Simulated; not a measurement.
Zinc-blende AlAs, relaxed (plane waves) with several semilocal functionals. Each gives its own volume and its own bulk modulus:

```
level       V0 (Å³/atom)  bulk modulus B0 (GPa)   ln V0   ln B0
----------  ------------  ---------------------  ------  ------
LDA               22.296                  75.46  3.1044  4.3236
PBE-D4            22.712                  73.47  3.1229  4.2969
PBE-D3(BJ)        22.722                  72.99  3.1233  4.2903
PBEsol            22.842                  72.14  3.1286  4.2786
revPBE            23.894                  64.37  3.1736  4.1646
BLYP              24.338                  59.52  3.1920  4.0863
```

### Question
Fit a straight line to ln B0 against ln V0. What does it predict for PBE, whose volume is 23.498 Å³/atom?

### Answer
With x = ln V0 and y = ln B0: means 3.14080 and 4.24005; Σ(Δx Δy) = -0.01576, Σ(Δx²) = 0.005798, so the slope is -2.72. At x = 3.1569 the line gives y = 4.24005 + (-2.72) × (3.1569 − 3.14080) = 4.1963, or 66.44 GPa. The run with PBE gives 67.13 GPa, +1.0 % from the line. The rows used scatter about it by up to 1.5 %, while the largest value lies 27 % above the smallest. For comparison, PBE's own equation of state has B′ = 4.3, the slope −d ln B/d ln V at a fixed functional; the two needn't agree, since functionals also differ at one volume.

Measured: 75 GPa (measured, 0 K value with the zero-point phonon effect removed; as tabulated in Mejia-Rodriguez and Trickey (2018), arXiv:1807.09216).

The program's density-functional and Hartree–Fock values are scalar-relativistic unless marked +SOC, with PAW data made under PBE.

The program is a code for electronic structure.
